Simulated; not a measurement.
Task: BaF2 (fluorite, space group No. 225) is relaxed with PBE in a plane-wave PAW code. What lattice parameters of the conventional cell result?

Result: a = 6.246 Å.

Task: Is it a metal or does it have a gap at this level?

Result: A gap of 6.73 eV, indirect.

Measured, for comparison: gap (eV) 10.50 [temperature not stated; as given in Andrés Aguado, Andrés Ayuela, José M. López et al., Journal of the Physical Society of Japan (1999), arXiv:cond-mat/9901145] against 6.73. The calculation is for a static lattice.

Space group Fm-3m (fluorite). The cell was relaxed with PBE under the symmetry of its start. Scalar-relativistic: spin–orbit coupling is off unless named, which matters more the heavier the elements.

Potentials: the later of the program's two PAW sets.
